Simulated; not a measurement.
ScIr2 (cubic Laves (MgCu2 type), space group No. 227), LDA (plane waves, PAW), all energies at zero smearing, with the estimated change up to a 700 eV cutoff added, with one set of potentials and settings (totals compare only within such a set). Cell of 6 atoms (2 Sc, 4 Ir): -50836.059 eV.

```csv
element,reference phase,E (eV/atom)
Sc,"P6_3/mmc, 2 atoms in the cell",-2089.0154
Ir,"Fm-3m, 1 atoms in the cell",-11663.3971
```

Formation energy per atom, worked out: (-50836.059 − 2×(-2089.0154) − 4×(-11663.3971))/6 = -0.740 eV/atom (-71 kJ per mol of atoms), at 0 K, without zero-point energy or fitted corrections.

Measured, for comparison: ΔH_f (eV/atom) -0.69 [room temperature; 298 K; as given in Amanda Wang, Ryan Kingsbury, Matthew McDermott et al., Scientific Reports (2021), doi:10.1038/s41598-021-94550-5] against -0.74. The calculation is for a static lattice.

Space group Fd-3m (cubic Laves (MgCu2 type)). The workflow started from a Materials Project entry (that database holds measured and hypothetical structures alike); the Crystallography Open Database files this formula in space group No. 227, but the cells were not matched. Whether it is the stable phase at ambient conditions was not checked. Symmetry was held in the LDA relaxation. At this level the phase is dynamically unstable (imaginary phonons). No spin polarisation was allowed. The references are the lowest solids computed at this level, not always the standard phases. Spin–orbit coupling is left out wherever it is not named.

Potentials: the later of the program's two PAW sets.
